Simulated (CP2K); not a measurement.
**C4H10S (diethyl sulfide): a chain of runs**

Aim: a structure relaxation (PM6), then vibrational wavenumbers of C4H10S (diethyl sulfide). 

The results are computed with CP2K 2026.2.

1 further run of the same task is left out (set aside as unsound or not needed).

**Measured values to compare with.**

From CRC Handbook of Chemistry and Physics, for the gas at 298.15 K: heat of formation -20 kcal/mol.

How close the calculation comes is told below.

### Step 1. The system as given

C4H10S: 15 atoms, total charge 0, spin state singlet. As SMILES, `CCSCC`. Geometry: relaxed at PBE0-D4/def2-TZVP. This is one conformer, not always the lowest. The run starts from this shape.

Bond lengths: C1–C2 1.515 Å, C2–S3 1.806 Å, S3–C4 1.806 Å, C4–C5 1.515 Å, C1–H6 1.092 Å, C1–H7 1.094 Å, C1–H8 1.092 Å, C2–H9 1.093 Å, C2–H10 1.093 Å, C4–H11 1.093 Å, C4–H12 1.093 Å, C5–H13 1.092 Å, C5–H14 1.092 Å, C5–H15 1.094 Å. Some angles: C1–C2–S3 114.8°, C2–S3–C4 102.2°, S3–C4–C5 114.8°, C1–C2–H9 110.6°, C1–C2–H10 111.2°, S3–C2–H9 103.6°, S3–C2–H10 109.5°, C2–C1–H6 110.9°, C2–C1–H7 110.4°, C2–C1–H8 111.6°.

### Step 2. A structure relaxation at PM6 (run 1)

Input file gas.inp:

```
&GLOBAL
    PROJECT_NAME gas
    RUN_TYPE GEO_OPT
    PRINT_LEVEL LOW
&END
# ionic moves
&MOTION
    &GEO_OPT
        OPTIMIZER LBFGS
        MAX_ITER 100
        MAX_FORCE 1.0E-04
        RMS_FORCE 6.7E-05
    &END
    # extra output
    &PRINT
        &TRAJECTORY
            &EACH
                GEO_OPT 1
            &END
        &END
        &FORCES ON
            &EACH
                GEO_OPT 1
            &END
        &END
        &RESTART OFF
        &END
        &RESTART_HISTORY OFF
        &END
    &END
&END
&FORCE_EVAL
    METHOD Quickstep
    &DFT
        CHARGE 0
        MULTIPLICITY 1
        # Quickstep
        &QS
            METHOD PM6
            EPS_DEFAULT 1.0E-10
            &SE
                &COULOMB
                    CUTOFF [angstrom] 50
                    RC_RANGE [angstrom] 0
                &END
                &EXCHANGE
                    CUTOFF [angstrom] 50
                    RC_RANGE [angstrom] 0
                &END
            &END
        &END
        # isolated system
        &POISSON
            PERIODIC NONE
            POISSON_SOLVER ANALYTIC
        &END
        # self-consistent field
        &SCF
            SCF_GUESS ATOMIC
            EPS_SCF 1.0E-07
            MAX_SCF 150
            ADDED_MOS 8
            &DIAGONALIZATION
                ALGORITHM STANDARD
            &END
            &MIXING
                METHOD DIRECT_P_MIXING
                ALPHA 0.4
            &END
        &END
        &PRINT
            &MOMENTS
                PERIODIC F
                REFERENCE COM
                MAX_MOMENT 1
            &END
            &MULLIKEN OFF
            &END
            &HIRSHFELD OFF
            &END
        &END
    &END
    &SUBSYS
        &CELL
            ABC [angstrom] 21.3 19.1 19.4
            PERIODIC NONE
        &END
        &COORD
            C     -1.973500     0.077200    -0.225200
            C     -0.909300    -0.781100    -0.878900
            S      0.234800    -1.576900     0.269900
            C      1.046600    -0.160100     1.041900
            C      1.852100     0.706000     0.094600
            H     -2.543000    -0.499300     0.506200
            H     -2.666800     0.464900    -0.977100
            H     -1.537200     0.936200     0.289400
            H     -1.365700    -1.620400    -1.409900
            H     -0.344200    -0.212900    -1.622000
            H      0.307100     0.431800     1.587200
            H      1.697200    -0.614700     1.793500
            H      2.597900     0.111800    -0.436800
            H      1.214400     1.189000    -0.649100
            H      2.367900     1.497700     0.645600
        &END
        &TOPOLOGY
            &CENTER_COORDINATES
            &END
        &END
    &END
&END
```

Run with:

```
OMP_NUM_THREADS=1 cp2k.psmp gas.inp > gas.out
```

What it wrote:

```text
CP2K| version string:                                       CP2K version 2026.2
[...]
 GLOBAL| Method name                                                        CP2K
[...]
 GLOBAL| Run type                                                        GEO_OPT
[...]
                             - Atoms:                                         15
[...]
                             - Spherical basis functions:                     35
[...]
 Number of electrons:                                                         32
[...]
     1 P_Mix/Diag. 0.40E+00    0.0     0.65159028       -20.5615375466 -2.06E+01
[...]
  *** SCF run converged in    27 steps ***
[...]
 ENERGY| Total FORCE_EVAL ( QS ) energy [hartree]            -29.432849544178829
[...]
 OPT| Step number                                                              1
[...]
 OPT| Total energy [hartree]                                      -29.4337392102
[...]
 OPT| Step number                                                             42
[...]
 OPT| Total energy [hartree]                                      -29.4349358993
[...]
 OPT| Step number                                                             43
[...]
 OPT| Total energy [hartree]                                      -29.4349362842
[...]
 ***                    GEOMETRY OPTIMIZATION COMPLETED                      ***
[...]
    14 DIIS/Diag.  0.11E-06    0.0     0.00000008       -29.4349362842 -4.26E-14
  *** SCF run converged in    14 steps ***
  Core-core repulsion energy [eV]:                           2511.16749027397918
  Core Hamiltonian energy [eV]:                             -1251.29900262343767
  Two-electron integral energy [eV]:                        -4121.66767534572227
  Electronic energy [eV]:                                   -3312.13284029629904
  Total energy [eV]:                                         -800.96535002231940
  Atomic reference energy [eV]:                               800.13382433944093
  Heat of formation [kcal/mol]:                               -19.17543930273728
[...]
 SE_DIPOLE| Moment [Debye]          0.30977049      -2.06243995       0.35147341
 SE_DIPOLE| Derivative [a.u.]       0.00000000       0.00000000       0.00000000
 ENERGY| Total FORCE_EVAL ( QS ) energy [hartree]            -29.434936284188105
[...]
```

Run time: 2.4 s. Hardware: 1 thread of Intel Xeon 6975P-C (Granite Rapids), shared host; peak memory 0.19 GiB.

Steps, from the record of the run:

```
step  energy from the first frame kept (eV)  largest force (eV/Å)
   1                                 0.0000                0.5279
   3                                -0.0189                0.1218
   5                                -0.0254                0.0837
   7                                -0.0287                0.0748
   9                                -0.0297                0.0328
  11                                -0.0303                0.0322
  13                                -0.0304                0.0102
  15                                -0.0305                0.0126
  17                                -0.0306                0.0151
  19                                -0.0309                0.0373
  21                                -0.0313                0.0430
  23                                -0.0316                0.0240
  25                                -0.0318                0.0196
  27                                -0.0319                0.0109
  29                                -0.0320                0.0252
  31                                -0.0321                0.0131
  33                                -0.0322                0.0192
  35                                -0.0323                0.0115
  37                                -0.0324                0.0305
  39                                -0.0325                0.0123
  41                                -0.0325                0.0357
  43                                -0.0326                0.0057
  44                                -0.0326                0.0057
```

After the run. Bond lengths: C1–C2 1.513 Å, C2–S3 1.821 Å, S3–C4 1.821 Å, C4–C5 1.513 Å, C1–H6 1.099 Å, C1–H7 1.098 Å, C1–H8 1.097 Å, C2–H9 1.110 Å, C2–H10 1.105 Å, C4–H11 1.105 Å, C4–H12 1.110 Å, C5–H13 1.099 Å, C5–H14 1.097 Å, C5–H15 1.098 Å. Some angles: C1–C2–S3 111.6°, C2–S3–C4 105.1°, S3–C4–C5 111.6°, C1–C2–H9 111.3°, C1–C2–H10 111.6°, S3–C2–H9 105.1°, S3–C2–H10 110.0°, C2–C1–H6 112.0°, C2–C1–H7 111.2°, C2–C1–H8 112.2°.

### Step 3. Vibrational wavenumbers at PM6 (run 2)

Input file job.inp:

```
&global
 project_name job
 run_type VIBRATIONAL_ANALYSIS
 print_level LOW
&end global

&force_eval
 method QS
 &dft
  charge 0
  multiplicity 1
  # Quickstep
  &qs
   method PM6
   eps_default 1.0E-10
   &se
    &coulomb
     cutoff [angstrom] 50
     rc_range [angstrom] 0
    &end coulomb
    &exchange
     cutoff [angstrom] 50
     rc_range [angstrom] 0
    &end exchange
   &end se
  &end qs
  &poisson
   periodic NONE
   poisson_solver ANALYTIC
  &end poisson
  # self-consistent field
  &scf
   scf_guess ATOMIC
   eps_scf 1.0E-08
   max_scf 150
   added_mos 8
   &diagonalization
    algorithm STANDARD
   &end diagonalization
   &mixing
    method DIRECT_P_MIXING
    alpha 0.4
   &end mixing
  &end scf
  # extra output
  &print
   &moments
    periodic F
    reference COM
    max_moment 1
   &end moments
   &mulliken OFF
   &end mulliken
   &hirshfeld OFF
   &end hirshfeld
  &end print
 &end dft
 # structure
 &subsys
  # box in angstrom
  &cell
   abc [angstrom] 21.4 19 19.5
   periodic NONE
  &end cell
  &coord
   C      8.677185     9.645962     9.386787
   C      9.758806     8.854351     8.685823
   S     10.910333     8.093979     9.874205
   C     11.737464     9.493763    10.694491
   C     12.580836    10.289389     9.723001
   H      8.174144     9.055496    10.165778
   H      7.901915     9.970800     8.679584
   H      9.070503    10.549307     9.869814
   H      9.331197     8.005535     8.113086
   H     10.318170     9.478297     7.964924
   H     10.988828    10.130432    11.200494
   H     12.361237     9.035999    11.489909
   H     13.268750     9.647979     9.153910
   H     11.969940    10.835291     8.993077
   H     13.195742    11.032872    10.248167
  &end coord
  &topology
   &center_coordinates
   &end center_coordinates
  &end topology
 &end subsys
&end force_eval

&vibrational_analysis
 dx 0.01
 intensities T
 nproc_rep 1
 # extra output
 &print
  &program_run_info ON
  &end program_run_info
 &end print
&end vibrational_analysis
```

Run with:

```
OMP_NUM_THREADS=1 cp2k.psmp job.inp > job.out
```

What it wrote:

```text
CP2K| version string:                                       CP2K version 2026.2
[...]
 GLOBAL| Method name                                                        CP2K
[...]
 GLOBAL| Run type                                           VIBRATIONAL_ANALYSIS
[...]
                             - Atoms:                                         15
[...]
                             - Spherical basis functions:                     35
[...]
  Dipole moment [Debye]
    X=    0.00357311 Y=    0.00464532 Z=    0.00117939     Total=     0.00597805
 VIB| REPLICA Nr.    1- Energy and Forces for particle:    2  coordinate: Z - DZ
[...]
 VIB|Frequency (cm^-1)  3.2712423530E+01    7.7489414328E+01    1.4361488909E+02
 VIB|IR int (KM/Mole)   1.0480572436E-01    1.9310434767E+00    7.2564024487E-02
[...]
 VIB|Frequency (cm^-1)  2.6941501169E+03    2.6956079792E+03    2.7283561490E+03
 VIB|IR int (KM/Mole)   9.5424505731E+01    7.4411497672E+01    1.2062826754E+02
[...]
 VIB|Frequency (cm^-1)  2.7304547835E+03    2.7858763656E+03    2.7862143130E+03
 VIB|IR int (KM/Mole)   2.6426839449E+00    3.9085372273E+01    1.2525241641E+01
[...]
```

Wall time 6.9 s (1 thread of Intel Xeon 6975P-C (Granite Rapids), shared host); peak memory 0.19 GiB.

### Step 4. Outcome

| quantity | value |
| --- | --- |
| run 1, PM6: total energy at the end | -29.43494 Eh |
| run 1, PM6: dipole moment | 2.11 D |
| run 1, PM6: heat of formation | -19.2 kcal/mol |
| run 2, PM6: lowest harmonic wavenumber | 33 cm⁻¹ |
| run 2, PM6: highest harmonic wavenumber | 2786 cm⁻¹ |
| run 2, PM6: zero-point energy | 315.5 kJ/mol |

What this shows: The optimisation (run 1, PM6) took 43 steps. The measured heat of formation at 298 K is -20.0 kcal/mol (CRC Handbook of Chemistry and Physics); the method is off by +0.8 kcal/mol. All 39 modes (run 2, PM6) are real, so the shape is a minimum at this level.
